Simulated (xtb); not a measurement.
**C2H3N (acetonitrile): GFN1-xTB**

Aim: the vertical ionisation energy of C2H3N (acetonitrile) at GFN1-xTB, from 2 runs. 

The results are computed with xtb 6.7.1.

7 further runs of the same task are left out: 7 set aside as unsound or not needed.

**Measured values to compare with.**

From NIST CCCBDB, for the gas: dipole moment 3.92 D.

How close the calculation comes is told below.

### Step 1. The structure to begin with

C2H3N has 6 atoms, charge 0, and is taken as a singlet. SMILES: `CC#N`. Geometry: relaxed at PBE0-D4/def2-TZVP.

Bond lengths: C1–C2 1.449 Å, C2–N3 1.149 Å, C1–H4 1.091 Å, C1–H5 1.091 Å, C1–H6 1.091 Å. Angles: C1–C2–N3 180.0°, C2–C1–H4 110.1°, C2–C1–H5 110.1°, C2–C1–H6 110.1°, H4–C1–H5 108.8°, H4–C1–H6 108.8°, H5–C1–H6 108.8°.

### Step 2. Energy and forces at GFN1-xTB

Input file .CHRG:

```
0
```

Input file .UHF:

```
0
```

Input file struc.xyz:

```xyz
6

C     -0.28094     0.33530    -0.21427
C      0.55492    -0.66221     0.42328
N      1.21761    -1.45316     0.92869
H      0.11612     0.58276    -1.19983
H     -1.29702    -0.04495    -0.32922
H     -0.31069     1.24225     0.39135
```

Launch:

```console
$ xtb struc.xyz --gfn1 --grad > run.log
```

What it wrote:

```text
* xtb version 6.7.1
[...]
[WARNING] Please study the warnings concerning your input carefully
-1- prog_main_parseArguments: The use of '--gfn1' is discouraged, please use '--gfn 1' next time
########################################################################
[...]
          :  # basis functions                  18          :
[...]
          :  # electrons                        16          :
[...]
          :  Hamiltonian                  GFN1-xTB          :
[...]
          :  net charge                          0          :
          :  unpaired electrons                  0          :
[...]
   *** convergence criteria satisfied after 9 iterations ***
[...]
         ::                     SUMMARY                     ::
         :::::::::::::::::::::::::::::::::::::::::::::::::::::
         :: total energy              -8.997364095723 Eh    ::
         :: gradient norm              0.009254262431 Eh/a0 ::
         :: HOMO-LUMO gap              7.148616014145 eV    ::
         ::.................................................::
         :: SCC energy                -9.162967743891 Eh    ::
         :: -> electrostatic           0.015749785791 Eh    ::
         :: repulsion energy           0.166734091358 Eh    ::
         :: dispersion energy         -0.001130443189 Eh    ::
         :: halogen bond corr.         0.000000000000 Eh    ::
         :: add. restraining           0.000000000000 Eh    ::
         :: total charge               0.000000000000 e     ::
         :::::::::::::::::::::::::::::::::::::::::::::::::::::
[...]
         8        2.0000           -0.4869317             -13.2501 (HOMO)
         9                         -0.2242249              -6.1015 (LUMO)
[...]
     #   Z sym  total        # sym  WBO       # sym  WBO       # sym  WBO
 ---------------------------------------------------------------------------
     1   6 C    3.996 --     2 C    1.061     6 H    0.962     4 H    0.962
                             5 H    0.962
     2   6 C    3.958 --     3 N    2.873     1 C    1.061
     3   7 N    3.003 --     2 C    2.873
     4   1 H    1.002 --     1 C    0.962
     5   1 H    1.002 --     1 C    0.962
     6   1 H    1.002 --     1 C    0.962
 ---------------------------------------------------------------------------
[...]
          | TOTAL ENERGY               -8.997364095723 Eh   |
          | GRADIENT NORM               0.009254262431 Eh/α |
          | HOMO-LUMO GAP               7.148616014145 eV   |
           -------------------------------------------------
[...]
```

Standard error:

```text
normal termination of xtb
```

It took 0.053 s on 1 thread of AMD EPYC 7R43 (Zen 3), shared host.

### Step 3. The doublet cation

Input file .CHRG:

```
1
```

Input file .UHF:

```
1
```

Input file coord:

```
$coord
     -0.530899657452      0.633625169587     -0.404911616724  c
      1.048646821077     -1.251395536988      0.799883274032  c
      2.300949426606     -2.746074415261      1.754969754679  n
      0.219434997592      1.101256796387     -2.267350096110  h
     -2.451012578162     -0.084943189302     -0.622135634749  h
     -0.587119009660      2.347512278316      0.739544318872  h
$end
```

Launch:

```console
$ xtb --grad --gfn 1 --json -P 1 -- coord | tee out.txt
```

What it wrote:

```text
* xtb version 6.7.1
[...]
          :  # basis functions                  18          :
[...]
          :  # electrons                        15          :
[...]
          :  Hamiltonian                  GFN1-xTB          :
[...]
          :  net charge                          1          :
          :  unpaired electrons                  1          :
[...]
   *** convergence criteria satisfied after 12 iterations ***
[...]
         ::                     SUMMARY                     ::
         :::::::::::::::::::::::::::::::::::::::::::::::::::::
         :: total energy              -8.361851980491 Eh    ::
         :: gradient norm              0.118006692719 Eh/a0 ::
         :: HOMO-LUMO gap              6.923311120528 eV    ::
         ::.................................................::
         :: SCC energy                -8.527455628656 Eh    ::
         :: -> electrostatic           0.151636171468 Eh    ::
         :: repulsion energy           0.166734091354 Eh    ::
         :: dispersion energy         -0.001130443189 Eh    ::
         :: halogen bond corr.         0.000000000000 Eh    ::
         :: add. restraining           0.000000000000 Eh    ::
         :: total charge               1.000000000019 e     ::
         :::::::::::::::::::::::::::::::::::::::::::::::::::::
[...]
         8        1.5000           -0.7820468             -21.2806 (HOMO)
         9                         -0.5276198             -14.3573 (LUMO)
[...]
     #   Z sym  total        # sym  WBO       # sym  WBO       # sym  WBO
 ---------------------------------------------------------------------------
     1   6 c    3.765 --     2 c    1.211     6 h    0.827     4 h    0.827
                             5 h    0.827
     2   6 c    3.703 --     3 n    2.379     1 c    1.211
     3   7 n    2.507 --     2 c    2.379
     4   1 h    0.890 --     1 c    0.827
     5   1 h    0.890 --     1 c    0.827
     6   1 h    0.890 --     1 c    0.827
 ---------------------------------------------------------------------------
[...]
          | TOTAL ENERGY               -8.361851980491 Eh   |
          | GRADIENT NORM               0.118006692719 Eh/α |
          | HOMO-LUMO GAP               6.923311120528 eV   |
           -------------------------------------------------
[...]
```

Standard error:

```text
normal termination of xtb
```

Run time: 0.052 s. Hardware: 1 thread of AMD EPYC 7R43 (Zen 3), shared host.

### Step 4. Summary of results

Level: GFN1-xTB.

```
                                          quantity         value
                       singlet C2H3N: total energy   -8.99736 Eh
                      singlet C2H3N: dipole moment        3.90 D
                        singlet C2H3N: HOMO energy     -13.25 eV
                        singlet C2H3N: LUMO energy      -6.10 eV
                      singlet C2H3N: HOMO–LUMO gap       7.15 eV
                  singlet C2H3N: dispersion energy  -2.97 kJ/mol
           singlet C2H3N: largest force on an atom    0.358 eV/Å
                      doublet cation: total energy   -8.36185 Eh
       doublet cation: HOMO energy (partly filled)     -21.28 eV
                       doublet cation: LUMO energy     -14.36 eV
                 doublet cation: dispersion energy  -2.97 kJ/mol
          doublet cation: largest force on an atom    4.657 eV/Å
vertical ionisation energy (to the doublet cation)     17.293 eV
```

**Reading.** Removing an electron at fixed nuclei costs 17.29 eV (1669 kJ/mol). The largest force (singlet C2H3N) is 0.36 eV/Å: the shape isn't a stationary point for this species at this level. xTB total energies overstate such differences by several eV unless an empirical shift is taken off; none is applied here. Mulliken charges (singlet C2H3N) run from -0.31 on N3 to +0.21 on C2. The measured dipole moment is 3.92 D (NIST CCCBDB); the computed value is 0.02 D (0.5 %) too low. Mulliken charges (doublet cation) run from -0.02 on C1 to +0.34 on C2.
